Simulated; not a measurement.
Given:

InN:
```xyz
4
Lattice="3.5034 0.0000 0.0000 -1.7517 3.0340 0.0000 0.0000 0.0000 5.6635" Properties=species:S:1:pos:R:3 pbc="T T T"
In     1.7517     1.0113     0.0108
In     0.0000     2.0227     2.8425
N      1.7517     1.0113     3.5300
N      0.0000     2.0227     0.6983
```

This is the LDA-relaxed structure. x, y and z are the axes in which the lattice vectors are written.

**Question.** All from DFT-LDA with PAW potentials, unless another level is named. Predict the Young's modulus.

**Answer.** 151 GPa.

**Question.** What about the highest zone-centre frequency?

**Answer.** 579 cm⁻¹.

**Question.** Give the elastic constants (relaxed ions, GPa).

**Answer.** C11 = 230, C12 = 116, C13 = 96.9, C33 = 239, C44 = 50.2.

Space group P6_3mc (wurtzite). Symmetry was held in the LDA relaxation; of distortions, only those at the zone centre were tested. The measured gap is 0.77 eV (E0, Γ; static lattice; as given in arXiv:2302.06325), which this level misses. As this level gives no gap, shear constants depend on the k-mesh and smearing (Fermi–Dirac, 0.1 eV here). As this level gives no gap, phonon frequencies hold no LO–TO term and depend on the k-mesh and smearing (Fermi–Dirac, 0.1 eV here).

Potentials: the later of the program's two PAW sets.
